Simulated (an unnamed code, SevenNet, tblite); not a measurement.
Ladder of methods for the bulk modulus of rock-salt AgBr

Reference value: 43.8 GPa (measured, 195 K, no zero-point or thermal correction; as tabulated in Jochym and Parlinski (2001), arXiv:1301.6254).

```json
[
 {"level (code)": "IPEA1-xTB (tblite)", "value (GPa)": "80.9", "cell (Å³/atom)": "24.74", "difference (%)": "+85"},
 {"level (code)": "SevenNet-l3i5", "value (GPa)": "41.1", "cell (Å³/atom)": "25.06", "difference (%)": "-6.2"},
 {"level (code)": "LDA (unnamed code)", "value (GPa)": "63.3", "cell (Å³/atom)": "21.76", "difference (%)": "+45"},
 {"level (code)": "BLYP (unnamed code)", "value (GPa)": "31.1", "cell (Å³/atom)": "27.12", "difference (%)": "-29"},
 {"level (code)": "PBE (unnamed code)", "value (GPa)": "38.7", "cell (Å³/atom)": "24.91", "difference (%)": "-11.6"},
 {"level (code)": "PBEsol (unnamed code)", "value (GPa)": "52.3", "cell (Å³/atom)": "22.84", "difference (%)": "+19.4"},
 {"level (code)": "revPBE (unnamed code)", "value (GPa)": "30.4", "cell (Å³/atom)": "26.31", "difference (%)": "-31"},
 {"level (code)": "RPBE (unnamed code)", "value (GPa)": "27.6", "cell (Å³/atom)": "26.93", "difference (%)": "-37"},
 {"level (code)": "PBE-D3(BJ) (unnamed code)", "value (GPa)": "47.2", "cell (Å³/atom)": "23.52", "difference (%)": "+7.8"},
 {"level (code)": "HSE06 (unnamed code)", "value (GPa)": "38.6", "cell (Å³/atom)": "24.77", "difference (%)": "-11.9"},
 {"level (code)": "PBE0 (unnamed code)", "value (GPa)": "39.5", "cell (Å³/atom)": "24.71", "difference (%)": "-9.8"},
 {"level (code)": "Hartree–Fock (unnamed code)", "value (GPa)": "21.1", "cell (Å³/atom)": "30.48", "difference (%)": "-52"}
]
```

Leaving aside IPEA1-xTB (doubt noted below): The reference is not for a static lattice or low temperature, so close values are not ranked against it. Off by more than 20 %, or 28 % on the side where a correction would as a rule narrow the miss (bounds picked here): Hartree–Fock (-52 %), LDA (+45 %), RPBE (-37 %), revPBE (-31 %), BLYP (-29 %).

The measured value isn't corrected to a static lattice, so vibrations enter the comparison. A static lattice is as a rule stiffer than a warm one, by over a tenth in soft solids.  IPEA1-xTB: this parameter set was refitted to ionisation energies, not structures. IPEA1-xTB: the run uses a supercell at the zone centre in place of a k mesh. BLYP, RPBE, Hartree–Fock: the cell is over a tenth larger than the published one, in the same rock-salt phase: these levels bind the crystal too weakly, which goes with their low bulk moduli. Each level is taken at its own relaxed cell. Cutoffs and k meshes differ between the levels. The unnamed code's density-functional and Hartree–Fock values are scalar-relativistic unless marked +SOC, with PAW data made under PBE.

Machine-learned potentials (SevenNet-l3i5) are trained on DFT data: a solid inside that data is no test of them.

Differences are worked out from the printed values.

The unnamed code is a program for electronic structure.
